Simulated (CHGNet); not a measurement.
**Rock-salt SrTe**

Computed with the machine-learned potential CHGNet 0.3.0 (trained on PBE and PBE+U data).

Cell (relaxed at this level):

```
SrTe
1.0
    0.00000     3.35181     3.35181
    3.35181     0.00000     3.35181
    3.35181     3.35181     0.00000
Sr Te
1 1
Cartesian
  0.00000   0.00000   0.00000
  3.35181   3.35181   3.35181
```

For rock-salt SrTe, the lattice constant a is 6.704 Å and the volume per atom comes out as 37.66 Å³/atom.

Measured, for comparison: lattice constant a 6.659 Å (temperature not stated, no zero-point or thermal correction, our sources range from 6.640 to 6.659; as tabulated in Roshan et al. (2021), arXiv:2110.13857); equilibrium volume per atom 36.91 Å³/atom (temperature not stated, no zero-point or thermal correction; as tabulated in Roshan et al. (2021), arXiv:2110.13857). Computed (rounded) less measured: lattice constant a +0.7 % (+0.7 % to +1.0 % over the range), equilibrium volume per atom +2.0 %.

A machine-learned potential is trained on density-functional data: it inherits that level's misses and adds fitting errors of its own.
